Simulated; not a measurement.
# BH₄ (doublet): correlated methods under varied settings at distance B1–H5 = 1.692 Å

Aim: run BH₄ (doublet) at one geometry under a spread of methods and options, and see what each costs and gives.

Method: the settings change from run to run; program: unnamed code, Gaussian basis.

21 further runs of the same task are left out: 13 that didn't finish, 8 set aside as unsound or not needed.

### Step 1. The geometry

The geometry derives from a PBE0/def2-TZVP stationary point (not a proven minimum). One bond is set to the value named and the two fragments are kept rigid.

5 atoms, charge 0, spin multiplicity 2.

Atoms are counted from 1 here; the program's logs count them from 0.

Bond lengths: B1–H2 1.220 Å, B1–H3 1.220 Å, B1–H4 1.220 Å. Angles: H2–B1–H3 96.8°, H2–B1–H4 96.8°, H3–B1–H4 139.9°.

### Step 2. HF/cc-pVDZ

Input file in.yaml:

```yaml
crystal:
  periodic: [false, false, false]
  atoms:
    - {symbol: B, position_ang: [-0.011087, 0.021349, 0.021145]}
    - {symbol: H, position_ang: [0.403598, 0.833844, 0.831798]}
    - {symbol: H, position_ang: [-0.435414, -0.786345, 0.831606]}
    - {symbol: H, position_ang: [-0.423899, 0.829995, -0.794298]}
    - {symbol: H, position_ang: [0.574637, -1.106480, -1.095902]}
basis:
  gaussian: {orbitals: cc-pVDZ}
magnetization: {spin_polarized: true, initial_magnetization: 1}
hamiltonian: {xc: hf}
accuracy: high
output: {orbitals: {seedname: orbitals}}
```

Run with:

```
dft run in.yaml --threads 1 --pin off --events-out ev --progress --plain --max-ram 2393MiB
```

Log:

```text
Functional definition: HF
  name "HF"
  cite "Fock, Z. Phys. 61, 126 (1930) doi:10.1007/BF01340294"
  parent pbe
  exchange = exact_x
  correlation = 0
753 factors; integrals over basis functions are off by at most 3.2e-9 eV
mean field evaluation 1: about -729.5889 eV, gradient 7.8e0 eV
mean field evaluation 2: about -729.5890 eV, gradient 7.8e0 eV
mean field evaluation 4: about -730.3487 eV, gradient 1.5e0 eV
mean field evaluation 8: about -730.5089 eV, gradient 1.9e-1 eV
mean field evaluation 16: about -730.5118 eV, gradient 1.3e-8 eV
mean field -730.51184141 eV, -26.8458150130 hartree, gradient 1.3e-8 eV, S^2 0.795848; 0 other end points of the search recorded, 0 dependent functions left out
reference -730.51184141 eV, -26.8458150130 hartree; 5, 4 occupied and 29, 30 virtual orbitals, 753 factors
Total energy: -730.51184141 eV, -26.8458150130 hartree
```

Run time: 0.18 s. Hardware: 1 thread of Arm Neoverse V2, shared host.

From the report: ⟨S²⟩ of the determinant 0.796 (pure doublet: 0.75).

### Step 3. NEVPT4(SD)(5,6)/6-31G

in.yaml, as its differences from that of step 2:

```diff
@@ -9,6 +9,5 @@
 basis:
-  gaussian: {orbitals: cc-pVDZ}
-magnetization: {spin_polarized: true, initial_magnetization: 1}
-hamiltonian: {xc: hf}
-accuracy: high
-output: {orbitals: {seedname: orbitals}}
+  gaussian: {orbitals: 6-31G}
+magnetization: {spin_polarized: false, initial_magnetization: 1}
+correlation: {method: fic_nevpt4_sd, electrons: all, active_space: {window: {electrons: 5, orbitals: 6}, states: [{multiplicity: 2, weights: [1, 0.5, 0.5, 1]}, {multiplicity: 4, weights: [1]}]}}
+scf: {lower_state_search: light}
```

Same command.

Log:

```text
Functional definition: HF
  name "HF"
  cite "Fock, Z. Phys. 61, 126 (1930) doi:10.1007/BF01340294"
  parent pbe
  exchange = exact_x
  correlation = 0
397 factors; integrals over basis functions are off by at most 7.1e-8 eV
mean field evaluation 1: about -729.1985 eV, gradient 8.9e0 eV
mean field evaluation 2: about -729.1953 eV, gradient 8.9e0 eV
mean field evaluation 4: about -729.6882 eV, gradient 1.0e0 eV
mean field evaluation 8: about -729.8316 eV, gradient 5.7e-1 eV
mean field evaluation 16: about -729.8664 eV, gradient 1.5e-6 eV
mean field -729.86644548 eV, -26.8220971502 hartree, gradient 1.5e-6 eV, S^2 0.750000; 0 other end points of the search recorded, 0 dependent functions left out
reference -729.86644548 eV, -26.8220971502 hartree; 5, 4 occupied and 12, 13 virtual orbitals, 397 factors
state -730.91081595 eV, -26.8604770569 hartree
state -728.64953915 eV, -26.7773766673 hartree
state -726.24492031 eV, -26.6890085550 hartree
state -725.30858744 eV, -26.6545989567 hartree
state -730.91081595 eV, -26.8604770569 hartree; corrected -732.45623664 eV, -26.9172702199 hartree
state -728.64953915 eV, -26.7773766673 hartree; corrected -730.30248503 eV, -26.8381213080 hartree
state -726.24492031 eV, -26.6890085550 hartree; corrected -728.79427122 eV, -26.7826954728 hartree
state -725.30858744 eV, -26.6545989567 hartree; corrected -727.01509195 eV, -26.7173118405 hartree
state -725.27826828 eV, -26.6534847480 hartree
state -725.27826828 eV, -26.6534847480 hartree; corrected -726.79374418 eV, -26.7091774602 hartree
Total energy: -728.95336272 eV, -26.7885419778 hartree
```

Wall time 1.7 s (1 thread of Arm Neoverse V2, shared host).

From the report: 300 determinants; active occupations (of the averaged states) 1.85, 1.49, 1.08, 0.54, 0.02, 0.02.

### Step 4. CCSD(T)/cc-pVDZ

Input file in.yaml:

```yaml
crystal:
  periodic: [false, false, false]
  atoms:
    - {symbol: B, position_ang: [-0.011087, 0.021349, 0.021145]}
    - {symbol: H, position_ang: [0.403598, 0.833844, 0.831798]}
    - {symbol: H, position_ang: [-0.435414, -0.786345, 0.831606]}
    - {symbol: H, position_ang: [-0.423899, 0.829995, -0.794298]}
    - {symbol: H, position_ang: [0.574637, -1.106480, -1.095902]}
basis:
  gaussian: {orbitals: cc-pVDZ}
magnetization: {spin_polarized: true, initial_magnetization: 1}
hamiltonian: {xc: {name: r2SCAN}}
correlation: {method: ccsd_t, electrons: outside_noble_gas}
output: {forces: true}
```

The command is unchanged.

Log:

```text
Functional definition: r2SCAN
  name "r2SCAN"
  cite "Furness, Kaplan, Ning, Perdew & Sun, J. Phys. Chem. Lett. 11, 8208 (2020) doi:10.1021/acs.jpclett.0c02405"
  cite "Furness, Kaplan, Ning, Perdew & Sun, J. Phys. Chem. Lett. 11, 9248 (2020) doi:10.1021/acs.jpclett.0c03077"
  parent r2scan
  parameter k0 = 0.174
  parameter k1 = 0.065
  parameter a1 = 4.9479
  exchange = r2scan_x(k0 = k0, k1 = k1, a1 = a1)
  correlation = r2scan_c
302 factors; integrals over basis functions are off by at most 1.4e-3 eV
mean field evaluation 1: about -734.7161 eV, gradient 1.5e1 eV
mean field evaluation 2: about -734.7149 eV, gradient 1.5e1 eV
mean field evaluation 4: about -736.6179 eV, gradient 3.0e0 eV
mean field evaluation 8: about -736.7282 eV, gradient 1.0e-1 eV
mean field evaluation 16: about -736.7285 eV, gradient 3.6e-5 eV
mean field -736.72854768 eV, -27.0742747548 hartree, gradient 1.4e-6 eV, S^2 0.768137; 0 other end points of the search recorded, 0 dependent functions left out
1 core orbitals not correlated: weight in the atoms' cores, before any rotation towards them, 1.000 or more for the frozen orbitals, at most 0.000 for the correlated occupied ones
reference -730.15762578 eV, -26.8327978288 hartree; 4, 3 occupied and 29, 30 virtual orbitals, 302 factors
second order -3.19997985 eV of doubles, -0.12532536 eV of singles
cycle   1  -3.84365320 eV  change   -5.2e-1 eV  update   5.3e-2
cycle   2  -4.03736909 eV  change   -1.9e-1 eV  update   2.3e-2
cycle   3  -4.05334171 eV  change   -1.6e-2 eV  update   8.7e-3
cycle   4  -4.05643673 eV  change   -3.1e-3 eV  update   4.2e-3
cycle   5  -4.05629099 eV  change    1.5e-4 eV  update   2.0e-3
cycle   6  -4.05674242 eV  change   -4.5e-4 eV  update   9.6e-4
cycle   7  -4.05691709 eV  change   -1.7e-4 eV  update   5.9e-4
cycle   8  -4.05677351 eV  change    1.4e-4 eV  update   3.5e-4
cycle   9  -4.05678533 eV  change   -1.2e-5 eV  update   1.4e-4
cycle  10  -4.05680516 eV  change   -2.0e-5 eV  update   3.7e-5
cycle  11  -4.05680090 eV  change    4.3e-6 eV  update   1.3e-5
cycle  12  -4.05679984 eV  change    1.1e-6 eV  update   3.8e-6
cycle  13  -4.05680008 eV  change   -2.4e-7 eV  update   1.3e-6
perturbative correction -0.09683466 eV, -0.0035586080 hartree
the calculation of the forces begins
Total energy: -734.31126051 eV, -26.9854410897 hartree
Atom 0 at    -0.011087     0.021349     0.021145 Å, force     0.039837    -0.312958    -0.310835 eV/Å
Atom 1 at     0.403598     0.833844     0.831798 Å, force     0.732780     0.097923     0.102537 eV/Å
Atom 2 at    -0.435414    -0.786345     0.831606 Å, force    -0.028705    -0.685564    -0.541865 eV/Å
Atom 3 at    -0.423899     0.829995    -0.794298 Å, force    -0.027708    -0.545700    -0.682557 eV/Å
Atom 4 at     0.574637    -1.106480    -1.095902 Å, force    -0.716204     1.446299     1.432719 eV/Å
Dipole moment:     0.042095    -0.046292    -0.045722 e Å
```

Run time: 2.6 s. Hardware: 1 thread of Arm Neoverse V2, shared host.

From the report: ⟨S²⟩ of the determinant 0.768 (pure doublet: 0.75); correlation -4.1536 eV; T1 0.025; largest double amplitude 0.08. The orbitals are Kohn-Sham ones, so correlation energy and T1 don't compare with those on Hartree-Fock orbitals.

### Step 5. NEVPT4(SD)(5,6)/6-31G

in.yaml, as its differences from that of step 4:

```diff
@@ -9,6 +9,4 @@
 basis:
-  gaussian: {orbitals: cc-pVDZ}
-magnetization: {spin_polarized: true, initial_magnetization: 1}
-hamiltonian: {xc: {name: r2SCAN}}
-correlation: {method: ccsd_t, electrons: outside_noble_gas}
-output: {forces: true}
+  gaussian: {orbitals: 6-31G}
+magnetization: {spin_polarized: false, initial_magnetization: 1}
+correlation: {method: fic_nevpt4_sd, electrons: valence, active_space: {window: {electrons: 5, orbitals: 6}}}
```

Launched as before.

Log:

```text
Functional definition: HF
  name "HF"
  cite "Fock, Z. Phys. 61, 126 (1930) doi:10.1007/BF01340294"
  parent pbe
  exchange = exact_x
  correlation = 0
254 factors; integrals over basis functions are off by at most 2.6e-4 eV
mean field evaluation 1: about -729.1985 eV, gradient 8.9e0 eV
mean field evaluation 2: about -729.1953 eV, gradient 8.9e0 eV
mean field evaluation 4: about -729.6882 eV, gradient 1.0e0 eV
mean field evaluation 8: about -729.8316 eV, gradient 5.7e-1 eV
mean field evaluation 16: about -729.8664 eV, gradient 1.5e-6 eV
mean field -729.86642259 eV, -26.8220963088 hartree, gradient 1.5e-6 eV, S^2 0.750000; 0 other end points of the search recorded, 0 dependent functions left out
reference -729.86642259 eV, -26.8220963088 hartree; 5, 4 occupied and 12, 13 virtual orbitals, 254 factors
state -731.09877866 eV, -26.8673845591 hartree
state -731.09877866 eV, -26.8673845591 hartree; corrected -732.43335556 eV, -26.9164293557 hartree
state -731.07516706 eV, -26.8665168491 hartree
state -731.07516706 eV, -26.8665168491 hartree; corrected -732.40942355 eV, -26.9155498705 hartree
state -731.09877866 eV, -26.8673845591 hartree; corrected -732.43335556 eV, -26.9164293557 hartree
the orbitals are reached from a further start. From the first start the search ends at -731.07516703 eV, -26.8665168477 hartree
Total energy: -732.43335556 eV, -26.9164293557 hartree
```

Run time: 0.75 s. Hardware: 1 thread of Arm Neoverse V2, shared host.

From the report: 300 determinants; active occupations 1.98, 1.94, 1.00, 0.04, 0.02, 0.02.

### Step 6. MP2 on ROHF/6-31++G**

in.yaml, as its differences from that of step 5:

```diff
@@ -9,4 +9,5 @@
 basis:
-  gaussian: {orbitals: 6-31G}
+  gaussian: {orbitals: "6-31++G**"}
 magnetization: {spin_polarized: false, initial_magnetization: 1}
-correlation: {method: fic_nevpt4_sd, electrons: valence, active_space: {window: {electrons: 5, orbitals: 6}}}
+correlation: {method: mp2, electrons: all}
+output: {forces: true}
```

The command is unchanged.

Log:

```text
Functional definition: HF
  name "HF"
  cite "Fock, Z. Phys. 61, 126 (1930) doi:10.1007/BF01340294"
  parent pbe
  exchange = exact_x
  correlation = 0
393 factors; integrals over basis functions are off by at most 1.1e-3 eV
mean field evaluation 1: about -729.4601 eV, gradient 1.1e1 eV
mean field evaluation 2: about -729.4610 eV, gradient 1.1e1 eV
mean field evaluation 4: about -730.1467 eV, gradient 1.6e0 eV
mean field evaluation 8: about -730.2448 eV, gradient 1.0e0 eV
mean field -730.35629423 eV, -26.8400987597 hartree, gradient 9.9e-6 eV, S^2 0.750000; 0 other end points of the search recorded, 0 dependent functions left out
mean field evaluation 16: about -729.4958 eV, gradient 8.9e0 eV
reference -730.35629423 eV, -26.8400987597 hartree; 5, 4 occupied and 38, 39 virtual orbitals, 393 factors
second order -3.01234340 eV of doubles, -0.06293942 eV of singles
the calculation of the forces begins
Total energy: -733.43157706 eV, -26.9531133191 hartree
Atom 0 at    -0.011087     0.021349     0.021145 Å, force    -0.463076     1.023236     1.013938 eV/Å
Atom 1 at     0.403598     0.833844     0.831798 Å, force     0.782920    -0.410109    -0.402152 eV/Å
Atom 2 at    -0.435414    -0.786345     0.831606 Å, force     0.141518    -0.558031    -1.269487 eV/Å
Atom 3 at    -0.423899     0.829995    -0.794298 Å, force     0.136419    -1.273741    -0.549542 eV/Å
Atom 4 at     0.574637    -1.106480    -1.095902 Å, force    -0.597782     1.218644     1.207243 eV/Å
Dipole moment:     0.079581    -0.108648    -0.107446 e Å
```

Wall time 0.3 s (1 thread of Arm Neoverse V2, shared host).

### Step 7. NEVPT2(5,4)/def2-mTZVP

in.yaml, as its differences from that of step 6:

```diff
@@ -9,5 +9,5 @@
 basis:
-  gaussian: {orbitals: "6-31++G**"}
+  gaussian: {orbitals: def2-mTZVP, fitting: {mean_field: def2-universal-jkfit}}
 magnetization: {spin_polarized: false, initial_magnetization: 1}
-correlation: {method: mp2, electrons: all}
+correlation: {method: sc_nevpt2, electrons: valence, active_space: {window: {electrons: 5, orbitals: 4}, states: [{multiplicity: 2, weights: [1, 0.5, 1]}, {multiplicity: 4, weights: [1]}], root: 0}}
 output: {forces: true}
```

The command is unchanged.

Log:

```text
Functional definition: HF
  name "HF"
  cite "Fock, Z. Phys. 61, 126 (1930) doi:10.1007/BF01340294"
  parent pbe
  exchange = exact_x
  correlation = 0
147 factors; integrals over basis functions are off by at most 9.7e-1 eV
mean field evaluation 1: about -729.5469 eV, gradient 1.0e1 eV
mean field evaluation 2: about -730.0883 eV, gradient 2.8e0 eV
mean field evaluation 4: about -730.2296 eV, gradient 1.1e0 eV
mean field evaluation 8: about -730.3868 eV, gradient 5.8e-1 eV
mean field evaluation 16: about -730.3854 eV, gradient 1.3e0 eV
mean field -730.40970765 eV, -26.8420616667 hartree, gradient 4.9e-6 eV, S^2 0.750000; 1 other end points of the search recorded, 0 dependent functions left out
reference -730.40970765 eV, -26.8420616667 hartree; 5, 4 occupied and 26, 27 virtual orbitals, 147 factors
state -730.61262674 eV, -26.8495188057 hartree
state -728.47067299 eV, -26.7708034574 hartree
state -726.88359266 eV, -26.7124793309 hartree
state -730.61262674 eV, -26.8495188057 hartree; corrected -732.94648283 eV, -26.9352864351 hartree
state -728.47067299 eV, -26.7708034574 hartree; corrected -730.86463145 eV, -26.8587798080 hartree
state -726.88359266 eV, -26.7124793309 hartree; corrected -729.56764842 eV, -26.8111165608 hartree
state -725.08719822 eV, -26.6464630528 hartree
state -725.08719822 eV, -26.6464630528 hartree; corrected -727.37327185 eV, -26.7304747092 hartree
the calculation of the forces begins
Total energy: -732.94648283 eV, -26.9352864351 hartree
Atom 0 at    -0.011087     0.021349     0.021145 Å, force    -0.217357     0.236318     0.233388 eV/Å
Atom 1 at     0.403598     0.833844     0.831798 Å, force     0.512569    -0.322906    -0.317377 eV/Å
Atom 2 at    -0.435414    -0.786345     0.831606 Å, force     0.168237    -0.261265    -0.937659 eV/Å
Atom 3 at    -0.423899     0.829995    -0.794298 Å, force     0.163399    -0.940358    -0.254548 eV/Å
Atom 4 at     0.574637    -1.106480    -1.095902 Å, force    -0.626848     1.288212     1.276195 eV/Å
Dipole moment:     0.038345    -0.042060    -0.041541 e Å
```

It took 0.21 s on 1 thread of Arm Neoverse V2, shared host.

From the report: 12 determinants; active occupations (of the averaged states) 1.71, 1.56, 1.38, 0.35.

### Step 8. MRCISD+Q(relaxed)(5,6)/def2-SVP

Input file in.yaml:

```yaml
crystal:
  periodic: [false, false, false]
  atoms:
    - {symbol: B, position_ang: [-0.011087, 0.021349, 0.021145]}
    - {symbol: H, position_ang: [0.403598, 0.833844, 0.831798]}
    - {symbol: H, position_ang: [-0.435414, -0.786345, 0.831606]}
    - {symbol: H, position_ang: [-0.423899, 0.829995, -0.794298]}
    - {symbol: H, position_ang: [0.574637, -1.106480, -1.095902]}
basis:
  gaussian: {orbitals: def2-SVP}
magnetization: {spin_polarized: false, initial_magnetization: 1}
correlation: {method: fic_mrcisd_q_relaxed, electrons: outside_noble_gas, active_space: {window: {electrons: 5, orbitals: 6}, states: [{multiplicity: 2, weights: [1, 1, 0.5]}], root: 2}}
scf: {lower_state_search: off}
```

Same command.

Log:

```text
Functional definition: HF
  name "HF"
  cite "Fock, Z. Phys. 61, 126 (1930) doi:10.1007/BF01340294"
  parent pbe
  exchange = exact_x
  correlation = 0
these checks for a lower state are left out or cut short: stability, starts, cluster_reference, orbital_swaps, neighbouring_geometries, increment
629 factors; integrals over basis functions are off by at most 2.2e-7 eV
mean field evaluation 1: about -729.0155 eV, gradient 9.9e0 eV
mean field evaluation 2: about -729.0156 eV, gradient 9.9e0 eV
mean field evaluation 4: about -729.5896 eV, gradient 1.4e0 eV
mean field evaluation 8: about -729.7193 eV, gradient 8.1e-1 eV
mean field -729.79454819 eV, -26.8194549736 hartree, gradient 2.9e-6 eV, S^2 0.750000; 0 other end points of the search recorded, 0 dependent functions left out
reference -729.79454819 eV, -26.8194549736 hartree; 5, 4 occupied and 29, 30 virtual orbitals, 629 factors
state -730.77090009 eV, -26.8553352438 hartree
state -728.30378521 eV, -26.7646704446 hartree
state -727.19638482 eV, -26.7239742307 hartree
contracted CI cycle   1: correlation 0.00000000 eV, 0.0000000000 hartree, residual 1.38e1 eV
contracted CI cycle   2: correlation -2.70241097 eV, -0.0993117715 hartree, residual 3.04e0 eV
contracted CI cycle   3: correlation -2.83839488 eV, -0.1043090878 hartree, residual 9.52e-1 eV
contracted CI cycle   4: correlation -2.85338287 eV, -0.1048598865 hartree, residual 3.64e-1 eV
contracted CI cycle   5: correlation -2.85583759 eV, -0.1049500956 hartree, residual 1.43e-1 eV
contracted CI cycle   6: correlation -2.85620362 eV, -0.1049635471 hartree, residual 6.14e-2 eV
contracted CI cycle   7: correlation -2.85627483 eV, -0.1049661638 hartree, residual 2.57e-2 eV
contracted CI cycle   8: correlation -2.85629093 eV, -0.1049667556 hartree, residual 1.41e-2 eV
contracted CI cycle   9: correlation -2.85629507 eV, -0.1049669079 hartree, residual 7.19e-3 eV
contracted CI cycle  10: correlation -2.85629624 eV, -0.1049669509 hartree, residual 3.70e-3 eV
contracted CI cycle  11: correlation -2.85629654 eV, -0.1049669617 hartree, residual 1.71e-3 eV
contracted CI cycle  12: correlation -2.85629660 eV, -0.1049669639 hartree, residual 6.92e-4 eV
state -730.77090009 eV, -26.8553352438 hartree; corrected -733.77737131 eV, -26.9658210233 hartree
contracted CI cycle   1: correlation 0.00000000 eV, 0.0000000000 hartree, residual 1.38e1 eV
contracted CI cycle   2: correlation -2.89763075 eV, -0.1064859661 hartree, residual 3.07e0 eV
contracted CI cycle   3: correlation -3.06536152 eV, -0.1126499580 hartree, residual 1.17e0 eV
contracted CI cycle   4: correlation -3.09864499 eV, -0.1138731029 hartree, residual 6.98e-1 eV
contracted CI cycle   5: correlation -3.11410382 eV, -0.1144412045 hartree, residual 5.06e-1 eV
contracted CI cycle   6: correlation -3.14468715 eV, -0.1155651212 hartree, residual 1.85e0 eV
contracted CI cycle   7: correlation -3.08758227 eV, -0.1134665556 hartree, residual 8.72e-1 eV
contracted CI cycle   8: correlation -3.10020372 eV, -0.1139303851 hartree, residual 2.93e-1 eV
contracted CI cycle   9: correlation -3.10177510 eV, -0.1139881326 hartree, residual 1.18e-1 eV
contracted CI cycle  10: correlation -3.10203786 eV, -0.1139977888 hartree, residual 5.37e-2 eV
contracted CI cycle  11: correlation -3.10209181 eV, -0.1139997715 hartree, residual 2.36e-2 eV
contracted CI cycle  12: correlation -3.10213026 eV, -0.1140011842 hartree, residual 4.84e-2 eV
contracted CI cycle  13: correlation -3.10199388 eV, -0.1139961724 hartree, residual 8.03e-2 eV
contracted CI cycle  14: correlation -3.10206200 eV, -0.1139986757 hartree, residual 1.84e-2 eV
contracted CI cycle  15: correlation -3.10206835 eV, -0.1139989091 hartree, residual 7.63e-3 eV
contracted CI cycle  16: correlation -3.10206951 eV, -0.1139989517 hartree, residual 3.38e-3 eV
contracted CI cycle  17: correlation -3.10206974 eV, -0.1139989604 hartree, residual 1.42e-3 eV
contracted CI cycle  18: correlation -3.10206982 eV, -0.1139989634 hartree, residual 1.95e-3 eV
contracted CI cycle  19: correlation -3.10207051 eV, -0.1139989888 hartree, residual 1.19e-2 eV
contracted CI cycle  20: correlation -3.10206968 eV, -0.1139989581 hartree, residual 1.45e-3 eV
contracted CI cycle  21: correlation -3.10206972 eV, -0.1139989594 hartree, residual 5.50e-4 eV
contracted CI cycle  22: correlation -3.10206972 eV, -0.1139989596 hartree, residual 2.46e-4 eV
contracted CI cycle  23: correlation -3.10206972 eV, -0.1139989597 hartree, residual 1.09e-4 eV
state -728.30378521 eV, -26.7646704446 hartree; corrected -731.65769566 eV, -26.8879243802 hartree
contracted CI cycle   1: correlation 0.00000000 eV, 0.0000000000 hartree, residual 1.38e1 eV
contracted CI cycle   2: correlation -2.87310811 eV, -0.1055847756 hartree, residual 3.15e0 eV
contracted CI cycle   3: correlation -3.03437399 eV, -0.1115111872 hartree, residual 9.98e-1 eV
contracted CI cycle   4: correlation -3.05236128 eV, -0.1121722080 hartree, residual 3.81e-1 eV
contracted CI cycle   5: correlation -3.05531185 eV, -0.1122806396 hartree, residual 1.57e-1 eV
contracted CI cycle   6: correlation -3.05577824 eV, -0.1122977789 hartree, residual 6.09e-2 eV
contracted CI cycle   7: correlation -3.05585005 eV, -0.1123004179 hartree, residual 2.42e-2 eV
contracted CI cycle   8: correlation -3.05586126 eV, -0.1123008300 hartree, residual 1.01e-2 eV
contracted CI cycle   9: correlation -3.05586315 eV, -0.1123008995 hartree, residual 3.88e-3 eV
contracted CI cycle  10: correlation -3.05586343 eV, -0.1123009098 hartree, residual 1.54e-3 eV
contracted CI cycle  11: correlation -3.05586348 eV, -0.1123009114 hartree, residual 6.32e-4 eV
state -727.19638482 eV, -26.7239742307 hartree; corrected -730.44509460 eV, -26.8433621132 hartree
Total energy: -730.44509460 eV, -26.8433621132 hartree
Checks for a lower state left out: stability, starts, cluster_reference, orbital_swaps, neighbouring_geometries, increment
```

Run time: 1.8 s. Hardware: 1 thread of Arm Neoverse V2, shared host.

From the report: 152 determinants; active occupations (of the averaged states) 1.78, 1.60, 1.51, 0.08, 0.02, 0.01.

[end of part 1 of 2]
